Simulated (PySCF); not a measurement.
For cubic BN, PBE0 (GTH pseudopotentials, Gaussian basis; PySCF) gives:

lattice parameter a: 3.601 Å
bulk modulus B0: 401 GPa

Task: What does CCSD (local natural orbitals, GTH pseudopotentials with an all-electron correction, Gaussian basis; PySCF) give for the same quantities?

Result: 
- lattice constant a: 3.595 Å (0.2 % smaller, which is within the numerical uncertainty)
- bulk modulus: 400 GPa (is nearly the same)

For comparison: lattice constant a 3.593 Å (measured, corrected for zero-point motion; as tabulated in Goldzak et al. (2022), arXiv:2208.04865); bulk modulus 410 GPa (measured, 0 K value with the zero-point phonon effect removed, our sources range from 388 to 410; as tabulated in Mejia-Rodriguez and Trickey (2018), arXiv:1807.09216).

Changes are worked out from the printed values. Each computed value is uncertain by about 0.02 Å or 3 % (bulk modulus), so the two levels can't be told apart here.

Unless a cell is named, each level is at its own relaxed cell (PBE0 5.84, CCSD 5.81 Å³/atom).
